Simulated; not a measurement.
With DFT-PBEsol with PAW potentials, BaS in the rock salt structure (Fm-3m) relaxes to a = 6.332 Å. Ba has 6 nearest neighbours from 3.17 Å (octahedral); S has 6 nearest neighbours from 3.17 Å (octahedral). Its formation energy from the elements is -2.15 eV/atom, with no fitted shifts.

It is gapped at this level: 2.04 eV (indirect). The valence maximum lies at Γ and the conduction minimum at X (3 equivalent valleys). HSE06 on the same cell gives 3.07 eV. Gap from PBEsol with spin–orbit coupling: 1.99 eV. Electrons at the band edge weigh 0.32, 0.32, 1.3 mₑ (principal values).

The bulk modulus is 46.5 GPa. The relaxed-ion elastic constants in GPa are C11 = 104, C12 = 17.7, C44 = 18.2. The elastic constants imply a Debye temperature near 253 K. Perturbation theory gives ε∞ = 4.99. Born charges are Ba +2.62, S -2.62 e.

Measured, for comparison: gap (eV) 3.88 [optical gap; below room temperature; 113 K; as given in M J Lucero, T M Henderson, G E Scuseria, Journal of Physics Condensed Matter (2012), arXiv:1111.4515] against 2.04 (1.99 with spin–orbit coupling); HSE06 3.07; a (Å) 6.389 [room temperature; as given in M J Lucero, T M Henderson, G E Scuseria, Journal of Physics Condensed Matter (2012), arXiv:1111.4515] against 6.332; ΔH_f (eV/atom) -2.38 [room temperature; 298 K; as given in Yubo Zhang, Daniil A. Kitchaev, Julia Yang et al., npj Computational Materials (2018), doi:10.1038/s41524-018-0065-z] against -2.15. The calculation is for a static lattice.

The PBEsol relaxation kept the symmetry of its start. The references are the lowest solids computed at this level, not always the standard phases. Scalar-relativistic: spin–orbit coupling is off unless named, which matters more the heavier the elements.

Potentials: the later of the program's two PAW sets.
